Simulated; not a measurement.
# B₂+ (quartet): from Hartree-Fock to the top rungs at distance B1–B2 = 3.012 Å, cc-pVTZ

How much of the correlation energy of B₂+ (quartet) does each wave-function method recover here?

Program: an electronic-structure code, Gaussian basis. Level of theory: cc-pVTZ, core rule «outside noble gas», up to 2 orbitals frozen. These are calculated values, not measurements.

Plan: UHF; CCSD(T) on ROHF; CCSD(T) on UHF; BCCD(T) on ROHF; CISD as a restricted active space (open shells left free, so some higher excitations enter); CCSDT(Q) on ROHF; CCSDT(Q) on UHF; CASSCF and MRCISD+Q, 5 electrons in 5 orbitals; CASSCF and NEVPT2, 5 electrons in 5 orbitals; Full CI.

29 further runs of the same task are left out: 8 for a known fault of the program, 15 that didn't finish, 6 set aside as unsound or not needed. Runs told in other sessions of the task aren't counted.

## 1. The system

The geometry derives from a PBE0/def2-TZVP stationary point (not a proven minimum). One bond is set to the value named and the two fragments are kept rigid.

2 atoms, charge 1, spin multiplicity 4.

Atoms are counted from 1 here; the program's logs count them from 0.

No contacts short enough for the rule that draws bonds.

In the tables R marks a restricted open-shell determinant and U an unrestricted one; 'pair' is the active space of 5 electrons in 5 orbitals; energies count from the table's Hartree-Fock row.

## 2. UHF

in.yaml reads:

```yaml
crystal:
  periodic: [false, false, false]
  atoms:
    - {symbol: B, position_ang: [0.000000, 0.000000, 0.000000]}
    - {symbol: B, position_ang: [0.000000, 0.000000, 3.012000]}
basis:
  gaussian: {orbitals: cc-pVTZ}
total_charge: 1
magnetization: {spin_polarized: true, initial_magnetization: 3}
hamiltonian: {xc: hf}
output: {orbitals: {seedname: orbitals}}
```

The run is started by

```console
dft run in.yaml --threads 1 --pin off --events-out ev --progress --plain --max-ram 2393MiB
```

Output:

```text
Functional definition: HF
  name "HF"
  cite "Fock, Z. Phys. 61, 126 (1930) doi:10.1007/BF01340294"
  parent pbe
  exchange = exact_x
  correlation = 0
506 factors; their error is unknown
mean field evaluation 1: about -1322.4385 eV, gradient 4.1e0 eV
mean field evaluation 2: about -1322.7259 eV, gradient 2.1e0 eV
mean field evaluation 4: about -1322.9008 eV, gradient 3.8e-1 eV
mean field evaluation 8: about -1322.9215 eV, gradient 6.4e-3 eV
mean field evaluation 16: about -1322.9215 eV, gradient 4.4e-4 eV
mean field evaluation 32: about -1322.9069 eV, gradient 2.0e-3 eV
mean field evaluation 64: about -1325.0257 eV, gradient 3.2e0 eV
mean field evaluation 96: about -1324.9956 eV, gradient 3.3e0 eV
mean field evaluation 128: about -1325.6476 eV, gradient 7.2e-1 eV
mean field evaluation 160: about -1324.8408 eV, gradient 5.7e-1 eV
mean field evaluation 192: about -1322.9215 eV, gradient 1.3e-3 eV
mean field -1325.65936359 eV, -48.7170830478 hartree, gradient 2.0e-5 eV, S^2 3.827840; 7 other end points of the search recorded, 0 dependent functions left out
reference -1325.65936359 eV, -48.7170830478 hartree; 6, 3 occupied and 54, 57 virtual orbitals, 506 factors
Total energy: -1325.65936359 eV, -48.7170830478 hartree
```

Wall time 0.9 s (1 thread of Arm Neoverse V1, shared host).

From the report: ⟨S²⟩ of the determinant 3.828 (pure quartet: 3.75).

## 3. CCSD(T) on ROHF

in.yaml reads:

```yaml
crystal:
  periodic: [false, false, false]
  atoms:
    - {symbol: B, position_ang: [0.000000, 0.000000, 0.000000]}
    - {symbol: B, position_ang: [0.000000, 0.000000, 3.012000]}
basis:
  gaussian: {orbitals: cc-pVTZ}
total_charge: 1
magnetization: {spin_polarized: false, initial_magnetization: 3}
correlation: {method: ccsd_t, electrons: outside_noble_gas}
output: {forces: true}
```

Same command.

Output (excerpt; [...] marks lines left out):

```text
Functional definition: HF
  name "HF"
  cite "Fock, Z. Phys. 61, 126 (1930) doi:10.1007/BF01340294"
  parent pbe
[...]
354 factors; integrals over basis functions are off by at most 1.0e-3 eV
[...]
mean field -1325.51909313 eV, -48.7119282034 hartree, gradient 2.6e-6 eV, S^2 3.750000; 18 other end points of the search recorded, 0 dependent functions left out
[...]
determinant -1325.51909313 eV, -48.7119282034 hartree, with singles and doubles -1327.86995123 eV, -48.7983206452 hartree
determinant -1324.77572850 eV, -48.6846100572 hartree, with singles and doubles -1327.02174419 eV, -48.7671496115 hartree
determinant -1324.07093932 eV, -48.6587095327 hartree, with singles and doubles -1327.19765080 eV, -48.7736140599 hartree
determinant -1324.06175048 eV, -48.6583718489 hartree, with singles and doubles -1326.45364740 eV, -48.7462724392 hartree
[...]
determinant -1322.84840857 eV, -48.6137823560 hartree, with singles and doubles -1327.27620530 eV, -48.7765008847 hartree
2 core orbitals not correlated: weight in the atoms' cores, before any rotation towards them, 1.000 or more for the frozen orbitals, at most 0.000 for the correlated occupied ones
reference -1325.51909313 eV, -48.7119282034 hartree; 4, 1 occupied and 54, 57 virtual orbitals, 354 factors
second order -1.47419423 eV of doubles, -0.02235691 eV of singles
cycle   1  -2.31165251 eV  change    2.2e-3 eV  update   3.5e-3
[...]
cycle  18  -2.31643820 eV  change    4.6e-7 eV  update   3.0e-7
perturbative correction -0.05693013 eV, -0.0020921435 hartree
[...]
Total energy: -1327.89246146 eV, -48.7991478808 hartree
Atom 0 at     0.000000     0.000000     0.000000 Å, force     0.000000     0.000000     1.131015 eV/Å
Atom 1 at     0.000000     0.000000     3.012000 Å, force     0.000000    -0.000000    -1.131015 eV/Å
Dipole moment:     0.000000    -0.000000     0.397099 e Å
```

Run time: 10 s. Hardware: 1 thread of Arm Neoverse V1, shared host.

From the report: correlation -2.3734 eV; T1 0.051; largest double amplitude 0.12.

## 4. CCSD(T) on UHF

Changes to in.yaml since step 3:

```diff
@@ -8,3 +8,3 @@
 total_charge: 1
-magnetization: {spin_polarized: false, initial_magnetization: 3}
+magnetization: {spin_polarized: true, initial_magnetization: 3}
 correlation: {method: ccsd_t, electrons: outside_noble_gas}
```

Launched as before.

Output (excerpt; [...] marks lines left out):

```text
Functional definition: HF
  name "HF"
  cite "Fock, Z. Phys. 61, 126 (1930) doi:10.1007/BF01340294"
  parent pbe
[...]
354 factors; integrals over basis functions are off by at most 1.0e-3 eV
[...]
mean field -1325.65936773 eV, -48.7170832001 hartree, gradient 1.8e-6 eV, S^2 3.827839; 26 other end points of the search recorded, 0 dependent functions left out
determinant -1325.65936773 eV, -48.7170832001 hartree, with singles and doubles -1327.87197103 eV, -48.7983948714 hartree
determinant -1324.77944288 eV, -48.6847465582 hartree, with singles and doubles -1327.03487145 eV, -48.7676320291 hartree
determinant -1324.62822664 eV, -48.6791894637 hartree, with singles and doubles -1326.65297595 eV, -48.7535976283 hartree
determinant -1324.58608467 eV, -48.6776407749 hartree, with singles and doubles -1326.51697124 eV, -48.7485995477 hartree
[...]
determinant -1322.92146447 eV, -48.6164671109 hartree, with singles and doubles -1327.28132205 eV, -48.7766889217 hartree
2 core orbitals not correlated: weight in the atoms' cores, before any rotation towards them, 1.000 or more for the frozen orbitals, at most 0.000 for the correlated occupied ones
reference -1325.65936773 eV, -48.7170832001 hartree; 4, 1 occupied and 54, 57 virtual orbitals, 354 factors
second order -1.35071848 eV of doubles, -0.00000000 eV of singles
cycle   1  -2.17200369 eV  change    1.1e-3 eV  update   3.8e-3
[...]
cycle  20  -2.17778884 eV  change    2.5e-8 eV  update   2.1e-7
perturbative correction -0.05584770 eV, -0.0020523650 hartree
[...]
Total energy: -1327.89300427 eV, -48.7991678289 hartree
Atom 0 at     0.000000     0.000000     0.000000 Å, force     0.000000     0.000000     1.134034 eV/Å
Atom 1 at     0.000000     0.000000     3.012000 Å, force     0.000000    -0.000000    -1.134034 eV/Å
Dipole moment:    -0.000000    -0.000000    -0.401115 e Å
```

It took 11 s on 1 thread of Arm Neoverse V1, shared host.

From the report: ⟨S²⟩ of the determinant 3.828 (pure quartet: 3.75); correlation -2.2336 eV; T1 0.048; largest double amplitude 0.13.

## 5. BCCD(T) on ROHF

in.yaml reads:

```yaml
crystal:
  periodic: [false, false, false]
  atoms:
    - {symbol: B, position_ang: [0.000000, 0.000000, 0.000000]}
    - {symbol: B, position_ang: [0.000000, 0.000000, 3.012000]}
basis:
  gaussian: {orbitals: cc-pVTZ}
total_charge: 1
magnetization: {spin_polarized: false, initial_magnetization: 3}
correlation: {method: bccd_t, electrons: outside_noble_gas}
```

Launched as before.

Output (excerpt; [...] marks lines left out):

```text
Functional definition: HF
  name "HF"
  cite "Fock, Z. Phys. 61, 126 (1930) doi:10.1007/BF01340294"
  parent pbe
[...]
354 factors; integrals over basis functions are off by at most 1.0e-3 eV
[...]
mean field -1325.51909313 eV, -48.7119282034 hartree, gradient 2.6e-6 eV, S^2 3.750000; 18 other end points of the search recorded, 0 dependent functions left out
[...]
determinant -1325.51909313 eV, -48.7119282034 hartree, with singles and doubles -1327.86995123 eV, -48.7983206452 hartree
determinant -1324.77572850 eV, -48.6846100572 hartree, with singles and doubles -1327.02174419 eV, -48.7671496115 hartree
determinant -1324.07093932 eV, -48.6587095327 hartree, with singles and doubles -1327.19765080 eV, -48.7736140599 hartree
determinant -1324.06175048 eV, -48.6583718489 hartree, with singles and doubles -1326.45364740 eV, -48.7462724392 hartree
[...]
determinant -1324.06175048 eV, -48.6583718489 hartree, with singles and doubles -1326.44187864 eV, -48.7458399454 hartree
determinant -1323.91492334 eV, -48.6529760510 hartree, with singles and doubles -1326.48011608 eV, -48.7472451455 hartree
determinant -1323.77457921 eV, -48.6478184994 hartree, with singles and doubles -1326.13098268 eV, -48.7344147295 hartree
determinant -1322.84840857 eV, -48.6137823560 hartree, with singles and doubles -1327.27620530 eV, -48.7765008847 hartree
2 core orbitals not correlated: weight in the atoms' cores, before any rotation towards them, 1.000 or more for the frozen orbitals, at most 0.000 for the correlated occupied ones
reference -1325.51909313 eV, -48.7119282034 hartree; 4, 1 occupied and 54, 57 virtual orbitals, 354 factors
second order -1.47419423 eV of doubles, -0.02235691 eV of singles
cycle   1  -2.32175465 eV  change   -7.9e-3 eV  update   1.3e-2
[...]
cycle  18  -2.30653387 eV  change   -6.5e-7 eV  update   2.9e-6
perturbative correction -0.06585537 eV, -0.0024201401 hartree
Total energy: -1327.89148236 eV, -48.7991118997 hartree
```

Run time: 7.5 s. Hardware: 1 thread of Arm Neoverse V1, shared host.

From the report: correlation -2.3724 eV; largest double amplitude 0.12.

## 6. CISD as a restricted active space (open shells left free, so some higher excitations enter)

Changes to in.yaml since step 5:

```diff
@@ -9,2 +9,2 @@
 magnetization: {spin_polarized: false, initial_magnetization: 3}
-correlation: {method: bccd_t, electrons: outside_noble_gas}
+correlation: {active_space: {ras: {orbitals: [1, 3, 54], electrons: 5, max_holes: 2, max_particles: 2}, fixed_orbitals: true}}
```

Launched as before.

Output (excerpt; [...] marks lines left out):

```text
Functional definition: HF
  name "HF"
  cite "Fock, Z. Phys. 61, 126 (1930) doi:10.1007/BF01340294"
  parent pbe
[...]
354 factors; integrals over basis functions are off by at most 1.0e-3 eV
[...]
mean field -1325.51909313 eV, -48.7119282034 hartree, gradient 2.6e-6 eV, S^2 3.750000; 16 other end points of the search recorded, 0 dependent functions left out
reference -1325.51909313 eV, -48.7119282034 hartree; 6, 3 occupied and 54, 57 virtual orbitals, 354 factors
state -1327.79650378 eV, -48.7956215012 hartree
Total energy: -1327.79650378 eV, -48.7956215012 hartree
```

It took 2.6 s on 1 thread of Arm Neoverse V1, shared host.

From the report: 12,564 determinants.

## 7. CCSDT(Q) on ROHF

Changes to in.yaml since step 6:

```diff
@@ -9,2 +9,2 @@
 magnetization: {spin_polarized: false, initial_magnetization: 3}
-correlation: {active_space: {ras: {orbitals: [1, 3, 54], electrons: 5, max_holes: 2, max_particles: 2}, fixed_orbitals: true}}
+correlation: {method: ccsdt_q, electrons: outside_noble_gas}
```

Same command.

Output (excerpt; [...] marks lines left out):

```text
Functional definition: HF
  name "HF"
  cite "Fock, Z. Phys. 61, 126 (1930) doi:10.1007/BF01340294"
  parent pbe
[...]
676 factors; integrals over basis functions are off by at most 1.2e-7 eV
[...]
mean field -1325.51910291 eV, -48.7119285627 hartree, gradient 1.8e-6 eV, S^2 3.750000; 18 other end points of the search recorded, 0 dependent functions left out
[...]
determinant -1325.51910291 eV, -48.7119285627 hartree, with singles and doubles -1327.86996760 eV, -48.7983212468 hartree
determinant -1324.77573820 eV, -48.6846104136 hartree, with singles and doubles -1327.02175965 eV, -48.7671501795 hartree
determinant -1324.07095090 eV, -48.6587099580 hartree, with singles and doubles -1327.19780195 eV, -48.7736196146 hartree
determinant -1324.06176234 eV, -48.6583722848 hartree, with singles and doubles -1326.45370513 eV, -48.7462745609 hartree
[...]
determinant -1324.06176234 eV, -48.6583722848 hartree, with singles and doubles -1326.44190845 eV, -48.7458410409 hartree
determinant -1323.91493471 eV, -48.6529764688 hartree, with singles and doubles -1326.48013176 eV, -48.7472457217 hartree
determinant -1323.77458829 eV, -48.6478188328 hartree, with singles and doubles -1326.13099318 eV, -48.7344151154 hartree
determinant -1322.84841565 eV, -48.6137826162 hartree, with singles and doubles -1327.27620665 eV, -48.7765009343 hartree
2 core orbitals not correlated: weight in the atoms' cores, before any rotation towards them, 1.000 or more for the frozen orbitals, at most 0.000 for the correlated occupied ones
reference -1325.51910291 eV, -48.7119285627 hartree; 4, 1 occupied and 54, 57 virtual orbitals, 676 factors
second order -1.47420144 eV of doubles, -0.02235703 eV of singles
cycle   1  -1.91993281 eV  change   -4.2e-1 eV  update   8.1e-2
[...]
cycle  34  -2.45925598 eV  change   -2.1e-7 eV  update   2.8e-7
perturbative correction -0.02093250 eV, -0.0007692552 hartree
Total energy: -1327.99929139 eV, -48.8030738083 hartree
```

It took 36 s on 1 thread of Arm Neoverse V1, shared host; peak memory 0.36 GiB.

From the report: correlation -2.4802 eV; T1 0.099; largest double amplitude 0.43.

[end of part 1 of 2]
